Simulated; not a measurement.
GaSb (zinc blende, space group No. 216), PBEsol (plane waves, PAW), all energies at zero smearing, with the estimated change up to a 700 eV cutoff added, with one set of potentials and settings (totals compare only within such a set). Cell of 2 atoms (1 Ga, 1 Sb): -10151.619 eV.

| element | reference phase | E (eV/atom) |
|---|---|---|
| Ga | Cmce, 4 atoms in the cell | -3743.2073 |
| Sb | R-3m, 2 atoms in the cell | -6408.1643 |

Formation energy per atom, worked out: (-10151.619 − 1×(-3743.2073) − 1×(-6408.1643))/2 = -0.123 eV/atom (-12 kJ per mol of atoms), at 0 K, without zero-point energy or fitted corrections.

Measured, for comparison: ΔH_f (eV/atom) -0.22 [room temperature; 298 K; as given in Yubo Zhang, Daniil A. Kitchaev, Julia Yang et al., npj Computational Materials (2018), doi:10.1038/s41524-018-0065-z] against -0.12. The calculation is for a static lattice.

Space group F-43m (zinc blende). The cell was relaxed with PBEsol under the symmetry of its start. The references are the lowest solids computed at this level, not always the standard phases. Scalar-relativistic: spin–orbit coupling is off unless named, which matters more the heavier the elements.

Potentials: the earlier of the program's two PAW sets. The files were generated under PBE; for other functionals the program regenerates the frozen cores, and for LDA and PBEsol the local potential too.
